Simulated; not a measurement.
According to LDA (plane waves, PAW), Li in the bcc (W type) structure (Im-3m) relaxes to a = 3.363 Å.

Electronic character: metallic (no gap).

The bulk modulus is 15.1 GPa. The relaxed-ion elastic constants in GPa are C11 = 15.8, C12 = 14.6, C44 = 11.3.

Measured, for comparison: a (Å) 3.449 [static lattice; 0 K; as given in Gábor I. Csonka, John P. Perdew, Adrienn Ruzsinszky et al., Physical Review B (2009), arXiv:0903.4037] against 3.363; B₀ (GPa) 13.8 [static lattice; 0 K; as given in H. Levämäki, M. P. J. Punkkinen, K. Kokko et al., Physical Review B (2014), arXiv:1402.3671] against 15.1; C11 (GPa) 14.7 [temperature not stated; as given in arXiv:1601.06701] against 15.8. The calculation is for a static lattice.

The LDA relaxation kept the symmetry of its start. As this level gives no gap, shear constants depend on the k-mesh and smearing (Fermi–Dirac, 0.1 eV here).

Potentials: the earlier of the program's two PAW sets. The files were generated under PBE; for other functionals the program regenerates the frozen cores, and for LDA and PBEsol the local potential too.
